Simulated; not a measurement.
Ba (bcc (W type)): measured values beside static-lattice DFT from the program (plane waves, PAW), each functional on its own relaxed cell.

Basis and source of the measured values:
- a, V: static lattice; 0 K; as given in Gábor I. Csonka, John P. Perdew, Adrienn Ruzsinszky et al., Physical Review B (2009), arXiv:0903.4037
- B₀: static lattice; 0 K; corrected for temperature and zero-point phonon effects; as given in H. Levämäki, M. P. J. Punkkinen, K. Kokko et al., Physical Review B (2014), arXiv:1402.3671

```
quantity     measured    LDA  PBE  PBE+D3(BJ)  PBEsol  r²SCAN  r²SCAN+D4
-----------  --------  -----  ---  ----------  ------  ------  ---------
a (Å)           4.995  4.751    …       4.919   4.876   5.071      5.050
V (Å³/atom)     62.31  53.63    …       59.50   57.96   65.21      64.41
B₀ (GPa)          9.3   10.3    …           –     9.0       –          –
```

### Question
Complete the blanks.

### Answer

- a (Å), PBE: 5.020
- V (Å³/atom), PBE: 63.27
- B₀ (GPa), PBE: 8.5

Errors where the measurement is reduced to the static lattice: a: LDA -4.9 %, PBE 0.5 %, PBE+D3(BJ) -1.5 %, PBEsol -2.4 %, r²SCAN 1.5 %, r²SCAN+D4 1.1 %; V: LDA -13.9 %, PBE 1.5 %, PBE+D3(BJ) -4.5 %, PBEsol -7.0 %, r²SCAN 4.6 %, r²SCAN+D4 3.4 %; B₀: LDA 10.0 %, PBE -8.8 %, PBEsol -3.4 %.

Relaxed far from the usual cell of the phase: Ba, bcc (W type) with LDA. All cells were relaxed under the symmetry of their starts (and spin orders); stability against distortions was not tested throughout. Scalar-relativistic: spin–orbit coupling is off unless named, which matters more the heavier the elements.

Potentials: the earlier of the program's two PAW sets. The files were generated under PBE; for other functionals the program regenerates the frozen cores, and for LDA and PBEsol the local potential too.

The program is a plane-wave DFT code.
